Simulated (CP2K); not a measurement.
# B3LYP/6-31G(d) (spherical functions) run of C4H6 (Bicyclo[1.1.0]butane)

Aim: the energy change on altering one bond length of C4H6 (Bicyclo[1.1.0]butane) at B3LYP/6-31G* (spherical functions), from 2 runs. 

Program for the calculation: CP2K 2026.2.

1 further run of the same task is left out (set aside as unsound or not needed).

**Experimental background.**

NIST CCCBDB quotes, for the gas: dipole moment 0.68 D.

The results are compared with them further down.

### Step 1. Starting point

C4H6 has 10 atoms, charge 0, and is taken as a singlet. As SMILES, `C1C2CC12`. The coordinates come from a PBE0-D4/def2-TZVP relaxation.

Bond lengths: C1–C2 1.489 Å, C2–C3 1.489 Å, C1–C4 1.489 Å, C2–C4 1.478 Å, C3–C4 1.489 Å, C1–H5 1.086 Å, C1–H6 1.091 Å, C2–H7 1.078 Å, C3–H8 1.091 Å, C3–H9 1.086 Å, C4–H10 1.078 Å. Some angles: C1–C2–C3 98.3°, C1–C2–C4 60.3°, C3–C2–C4 60.3°, C2–C1–C4 59.5°, C2–C3–C4 59.5°, C1–C4–C2 60.3°, C1–C4–C3 98.3°, C2–C4–C3 60.3°, C1–C2–H7 130.1°, C3–C2–H7 130.1°.

### Step 2. A single-point energy at B3LYP/6-31G(d) (spherical functions)

Input file calc.inp:

```
&GLOBAL
    PROJECT calc
    RUN_TYPE ENERGY
    PRINT_LEVEL MEDIUM
&END

&FORCE_EVAL
    METHOD QS
    &DFT
        BASIS_SET_FILE_NAME ./6_31gs.basis
        POTENTIAL_FILE_NAME POTENTIAL
        CHARGE 0
        MULTIPLICITY 1
        &QS
            METHOD GAPW
            EPS_DEFAULT 1.0E-10
        &END
        &MGRID
            CUTOFF 280
            REL_CUTOFF 50
            NGRIDS 4
        &END
        &POISSON
            PERIODIC NONE
            POISSON_SOLVER MULTIPOLE
        &END
        &SCF
            SCF_GUESS ATOMIC
            EPS_SCF 1.0E-07
            MAX_SCF 100
            ADDED_MOS 3
            &DIAGONALIZATION
                ALGORITHM STANDARD
            &END
            &MIXING
                METHOD DIRECT_P_MIXING
                ALPHA 0.4
            &END
        &END
        &XC
            &XC_FUNCTIONAL
                &HYB_GGA_XC_B3LYP
                &END
            &END
            &HF
                FRACTION 0.2
                &SCREENING
                    EPS_SCHWARZ 1.0E-10
                    SCREEN_ON_INITIAL_P F
                &END
                &INTERACTION_POTENTIAL
                    POTENTIAL_TYPE COULOMB
                &END
                &MEMORY
                    MAX_MEMORY 1050
                &END
            &END
        &END
        &PRINT
            &MOMENTS
                PERIODIC F
                REFERENCE COM
                MAX_MOMENT 1
            &END
            &MO ON
                ENERGIES T
                OCCUPATION_NUMBERS T
                NDIGITS 6
                &EACH
                    QS_SCF 0
                &END
                ADD_LAST NUMERIC
            &END
            &LOWDIN ON
            &END
            &HIRSHFELD OFF
            &END
        &END
    &END
    &SUBSYS
        &CELL
            ABC [angstrom] 9.7 10.1 10.4
            PERIODIC NONE
        &END
        &COORD
            C     -0.500360     0.926240    -0.506260
            C     -0.480080    -0.553570    -0.339790
            C      0.234320    -0.614330     0.965540
            C      0.762290     0.222750    -0.147350
            H     -0.581140     1.306650    -1.520300
            H     -0.999060     1.537560     0.247130
            H     -0.700790    -1.335320    -1.047900
            H     -0.206710    -0.123920     1.834450
            H      0.771970    -1.530770     1.190450
            H      1.699560     0.164700    -0.675970
        &END
        &TOPOLOGY
            &CENTER_COORDINATES
            &END
        &END
        &KIND C
            BASIS_SET 6-31Gs
            POTENTIAL ALL
            LEBEDEV_GRID 194
            RADIAL_GRID 100
        &END
        &KIND H
            BASIS_SET 6-31Gs
            POTENTIAL ALL
            LEBEDEV_GRID 194
            RADIAL_GRID 100
        &END
    &END
&END
```

Launch:

```bash
$ OMP_NUM_THREADS=1 cp2k.psmp -i calc.inp -o calc.out
```

Log:

```text
CP2K| version string:                                       CP2K version 2026.2
[...]
 GLOBAL| Method name                                                        CP2K
[...]
 GLOBAL| Run type                                                         ENERGY
[...]
 DFT| Spin restricted Kohn-Sham (RKS) calculation                            RKS
 DFT| Multiplicity                                                             1
[...]
 DFT| Charge                                                                   0
[...]
 FUNCTIONAL| HYB_GGA_XC_B3LYP:
[...]
 QS| Method:                                                                GAPW
[...]
 QS| Density cutoff [a.u.]:                                                140.0
[...]
 QS| Relative density cutoff [a.u.]:                                        25.0
[...]
                             - Atoms:                                         10
[...]
                             - Spherical basis functions:                     68
[...]
 Number of electrons:                                                         30
[...]
     1 P_Mix/Diag. 0.40E+00    2.1     0.44764334      -157.0827586138 -1.57E+02
[...]
    13 DIIS/Diag.  0.17E-06    1.1     0.00000008      -155.9439067571 -1.25E-12
  *** SCF run converged in    13 steps ***
[...]
  Overlap energy of the core charge distribution:               0.00000686338695
  Self energy of the core charge distribution:               -124.91383022942121
  Core Hamiltonian energy:                                    -26.02528456178720
  Hartree energy:                                              50.68904395835280
  Exchange-correlation energy:                                 -8.01343085870452
  Hartree-Fock Exchange energy:                                -4.58128392738073
[...]
                     Mulliken Population Analysis
 #  Atom  Element  Kind  Atomic population                           Net charge
       1     C        1          6.329191                             -0.329191
       2     C        1          6.092197                             -0.092197
       3     C        1          6.329072                             -0.329072
       4     C        1          6.092186                             -0.092186
       5     H        2          0.859035                              0.140965
       6     H        2          0.865005                              0.134995
       7     H        2          0.854982                              0.145018
       8     H        2          0.865345                              0.134655
       9     H        2          0.858535                              0.141465
      10     H        2          0.854452                              0.145548
 # Total charge                             30.000000                  0.000000
[...]
  Dipole moment [Debye]
    X=  0.3381920E+00 Y= -0.3926281E+00 Z= -0.5748941E+00  Total=      0.7739728
 ENERGY| Total FORCE_EVAL ( QS ) energy [hartree]           -155.943906757095874
[...]
```

Run time: 16 s. Hardware: 1 thread of Arm Neoverse V2, shared host; peak memory 0.59 GiB.

### Step 3. The distorted shape

Input file mol.inp:

```
&GLOBAL
    PROJECT_NAME mol
    RUN_TYPE ENERGY
    PRINT_LEVEL MEDIUM
&END GLOBAL
&FORCE_EVAL
    METHOD Quickstep
    &DFT
        BASIS_SET_FILE_NAME ./6_31gs.basis
        POTENTIAL_FILE_NAME POTENTIAL
        # Quickstep
        &QS
            METHOD GAPW
            EPS_DEFAULT 1.0E-10
        &END QS
        &MGRID
            CUTOFF 280
            REL_CUTOFF 50
            NGRIDS 4
        &END MGRID
        &POISSON
            PERIODIC NONE
            POISSON_SOLVER MULTIPOLE
        &END POISSON
        &SCF
            SCF_GUESS ATOMIC
            EPS_SCF 1.0E-07
            MAX_SCF 150
            ADDED_MOS 3
            &DIAGONALIZATION
                ALGORITHM STANDARD
            &END DIAGONALIZATION
            &MIXING
                METHOD DIRECT_P_MIXING
                ALPHA 0.4
            &END MIXING
        &END SCF
        # exchange and correlation
        &XC
            &XC_FUNCTIONAL
                &HYB_GGA_XC_B3LYP
                &END HYB_GGA_XC_B3LYP
            &END XC_FUNCTIONAL
            # exact exchange
            &HF
                FRACTION 0.2
                &SCREENING
                    EPS_SCHWARZ 1.0E-10
                &END SCREENING
                &MEMORY
                    MAX_MEMORY 1050
                &END MEMORY
            &END HF
        &END XC
        # extra output
        &PRINT
            &MOMENTS
                PERIODIC F
                REFERENCE COM
                MAX_MOMENT 1
            &END MOMENTS
            &MO ON
                ENERGIES T
                OCCUPATION_NUMBERS T
                NDIGITS 6
                &EACH
                    QS_SCF 0
                &END EACH
                ADD_LAST NUMERIC
            &END MO
            &LOWDIN ON
            &END LOWDIN
            &HIRSHFELD OFF
            &END HIRSHFELD
        &END PRINT
    &END DFT
    &SUBSYS
        &CELL
            ABC 9.7 10.1 11.2
            PERIODIC NONE
        &END CELL
        &COORD
            C     -0.435736     0.621911     0.304974
            C     -0.415456    -0.857899     0.471444
            C      0.298944    -0.918659     1.776774
            C      0.826914    -0.081579     0.663884
            H     -0.581140     1.306650    -1.520300
            H     -0.934436     1.233231     1.058364
            H     -0.636166    -1.639649    -0.236666
            H     -0.142086    -0.428249     2.645684
            H      0.836594    -1.835099     2.001684
            H      1.764184    -0.139629     0.135264
        &END COORD
        &TOPOLOGY
            &CENTER_COORDINATES
            &END CENTER_COORDINATES
        &END TOPOLOGY
        &KIND C
            BASIS_SET 6-31Gs
            POTENTIAL ALL
            LEBEDEV_GRID 194
            RADIAL_GRID 100
        &END KIND
        &KIND H
            BASIS_SET 6-31Gs
            POTENTIAL ALL
            LEBEDEV_GRID 194
            RADIAL_GRID 100
        &END KIND
    &END SUBSYS
&END FORCE_EVAL
```

Launch:

```bash
$ OMP_NUM_THREADS=1 cp2k.psmp -i mol.inp -o mol.out
```

Log, shortened:

```text
CP2K| version string:                                       CP2K version 2026.2
[...]
 GLOBAL| Method name                                                        CP2K
[...]
 GLOBAL| Run type                                                         ENERGY
[...]
 DFT| Spin restricted Kohn-Sham (RKS) calculation                            RKS
 DFT| Multiplicity                                                             1
[...]
 DFT| Charge                                                                   0
[...]
 FUNCTIONAL| HYB_GGA_XC_B3LYP:
[...]
 QS| Method:                                                                GAPW
[...]
 QS| Density cutoff [a.u.]:                                                140.0
[...]
 QS| Relative density cutoff [a.u.]:                                        25.0
[...]
                             - Atoms:                                         10
[...]
                             - Spherical basis functions:                     68
[...]
 Number of electrons:                                                         30
[...]
     1 P_Mix/Diag. 0.40E+00    2.2     0.44699158      -156.8556077418 -1.57E+02
[...]
    15 DIIS/Diag.  0.11E-06    1.1     0.00000005      -155.8172609173 -2.84E-13
  *** SCF run converged in    15 steps ***
[...]
  Overlap energy of the core charge distribution:               0.00000589167373
  Self energy of the core charge distribution:               -124.91383022942121
  Core Hamiltonian energy:                                    -26.39953907898012
  Hartree energy:                                              51.04730250572381
  Exchange-correlation energy:                                 -7.87952006910131
  Hartree-Fock Exchange energy:                                -4.53929282827042
[...]
                     Mulliken Population Analysis
 #  Atom  Element  Kind  Atomic population                           Net charge
       1     C        1          6.178742                             -0.178742
       2     C        1          6.100696                             -0.100696
       3     C        1          6.336068                             -0.336068
       4     C        1          6.100601                             -0.100601
[...]
  Dipole moment [Debye]
    X=  0.5895510E+00 Y= -0.1072661E+01 Z=  0.5445181E+00  Total=      1.3396540
 ENERGY| Total FORCE_EVAL ( QS ) energy [hartree]           -155.817260917328525
[...]
```

It took 19 s on 1 thread of Arm Neoverse V2, shared host; peak memory 0.64 GiB.

### Step 4. Outcome

Level: B3LYP/6-31G* (spherical functions).

| quantity | value |
| --- | --- |
| first shape: total energy | -155.94391 Eh |
| first shape: dipole moment | 0.77 D |
| first shape: HOMO energy | -6.53 eV |
| first shape: LUMO energy | 2.87 eV |
| first shape: HOMO–LUMO gap | 9.40 eV |
| distorted shape: total energy | -155.81726 Eh |
| distorted shape: dipole moment | 1.34 D |
| distorted shape: HOMO energy | -6.77 eV |
| distorted shape: LUMO energy | -1.62 eV |
| distorted shape: HOMO–LUMO gap | 5.15 eV |
| energy change with the C1–H5 bond stretched from 1.086 to 1.955 Å | 3.446 eV |

In words: With the C1–H5 bond stretched from 1.086 to 1.955 Å the energy rises by 3.45 eV (333 kJ/mol). The first shape isn't relaxed at this level, so the change isn't measured from a minimum. A restricted reference can't describe the breaking bond well at this length. The measured dipole moment is 0.68 D (NIST CCCBDB); the computed value is 0.09 D (14 %) too high.
